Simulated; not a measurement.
# C2F (doublet): inputs that go wrong

2 inputs are run for C2F (doublet) as typed; the log has to tell whether the result can be used and what must change.

The runs use an electronic-structure code, Gaussian basis; the settings change from run to run.

27 further runs of the same task are left out: 6 for a known fault of the program, 11 that didn't finish, 10 set aside as unsound or not needed.

## Step 1: The system

The geometry is a PBE0/def2-TZVP stationary point (not a proven minimum) of the parent state, kept for this charge and spin.

3 atoms, charge 0, spin multiplicity 2.

Atoms are counted from 1 here; the program's logs count them from 0.

Bond lengths: C1–C2 1.444 Å, C2–F3 1.292 Å. Angles: C1–C2–F3 117.8°.

## Step 2: Attempt 1

Contents of in.yaml:

```yaml
crystal:
  periodic: [false, false, false]
  atoms:
    - {symbol: C, position_ang: [0.300000, 0.503978, 0.188719]}
    - {symbol: C, position_ang: [0.000000, 0.503978, 0.138719]}
    - {symbol: F, position_ang: [0.000000, -0.172798, -0.961661]}
basis:
  gaussian: {orbitals: 6-31G}
magnetization: {spin_polarized: false, initial_magnetization: 1}
correlation: {active_space: {window: {electrons: 5, orbitals: 6}, fixed_orbitals: true}}
```

Started as:

```sh
$ dft run in.yaml --threads 1 --pin off --events-out ev --progress --plain --max-ram 2393MiB
```

Standard output:

```text
Functional definition: HF
  name "HF"
  cite "Fock, Z. Phys. 61, 126 (1930) doi:10.1007/BF01340294"
  parent pbe
  exchange = exact_x
  correlation = 0
323 factors; integrals over basis functions are off by at most 1.5e-4 eV
mean field evaluation 1: about -4313.1770 eV, gradient 2.3e1 eV
mean field evaluation 2: about -4315.6630 eV, gradient 2.4e1 eV
mean field evaluation 4: about -4317.0782 eV, gradient 3.6e0 eV
mean field evaluation 8: about -4317.1236 eV, gradient 6.7e-1 eV
mean field evaluation 16: about -4317.1330 eV, gradient 9.9e-7 eV
a density is far from that of the atoms, so the factors are made again for it
369 factors; integrals over basis functions are off by at most 1.1e-5 eV
mean field evaluation 32: about -4313.1770 eV, gradient 2.3e1 eV
mean field -4317.13409610 eV, -158.6517517732 hartree, gradient 4.5e-6 eV, S^2 0.750000; 1 other end points of the search recorded, 0 dependent functions left out
reference -4317.13409610 eV, -158.6517517732 hartree; 11, 10 occupied and 16, 17 virtual orbitals, 369 factors
state -4317.23948544 eV, -158.6556247599 hartree
Total energy: -4317.23948544 eV, -158.6556247599 hartree
```

Run time: 0.3 s. Hardware: 1 thread of Arm Neoverse V1, shared host.

**Diagnosis.** The run converged, which proves nothing about the input. One atom lies on top of another. The shortest distance is 0.30 Å, against 1.29 Å in the geometry of step 1. Its energy belongs to another geometry. Cure: restore its position.

## Step 3: Attempt 2

Contents of in.yaml:

```yaml
crystal:
  periodic: [false, false, false]
  atoms:
    - {symbol: C, position_ang: [0.000000, -0.230648, 1.382426]}
    - {symbol: C, position_ang: [0.000000, 0.503978, 0.138719]}
    - {symbol: F, position_ang: [0.000000, -0.172798, -0.961661]}
basis:
  gaussian: {orbitals: cc-pVDZ}
magnetization: {spin_polarized: false, initial_magnetization: 1}
correlation: {method: sc_nevpt2, electrons: valence, active_space: {window: {electrons: 2, orbitals: 1}}}
```

Launched as before.

Standard output:

```text
Functional definition: HF
  name "HF"
  cite "Fock, Z. Phys. 61, 126 (1930) doi:10.1007/BF01340294"
  parent pbe
  exchange = exact_x
  correlation = 0
394 factors; integrals over basis functions are off by at most 1.2e-3 eV
mean field evaluation 1: about -4758.5140 eV, gradient 1.8e1 eV
mean field evaluation 2: about -4758.5190 eV, gradient 1.8e1 eV
mean field evaluation 4: about -4759.4938 eV, gradient 4.1e0 eV
mean field evaluation 8: about -4759.8942 eV, gradient 1.4e0 eV
mean field evaluation 16: about -4760.0498 eV, gradient 1.7e-6 eV
mean field evaluation 32: about -4755.5098 eV, gradient 2.9e1 eV
mean field evaluation 64: about -4760.0214 eV, gradient 1.3e0 eV
mean field evaluation 96: about -4758.9540 eV, gradient 1.7e1 eV
mean field -4760.18205435 eV, -174.9334639300 hartree, gradient 2.6e-6 eV, S^2 0.750000; 7 other end points of the search recorded, 0 dependent functions left out
reference -4760.18205435 eV, -174.9334639300 hartree; 11, 10 occupied and 31, 32 virtual orbitals, 394 factors
Error: 2 electrons in 1 orbitals form no window around the highest filled level of the reference
```

Run time: 0.87 s. Hardware: 1 thread of Arm Neoverse V1, shared host.

What is wrong: The run stopped with an error. The active window can't be built from these electrons and orbitals. To mend it, choose counts that fit the spin, the electrons and the basis.

## Step 4: Summary

| attempt | level | ended | cause | time |
| --- | --- | --- | --- | --- |
| 1 | CASCI(5,6)/6-31G | converged | one atom lies on top of another | 0.3 s |
| 2 | NEVPT2(2,1)/cc-pVDZ | stopped by an error | the active window can't be built from these electrons and orbitals | 0.87 s |

1 converged, 1 stopped by an error. The input that converges on a wrong geometry or spin is the dangerous one: no error points at it, so geometry and ⟨S²⟩ have to be checked.
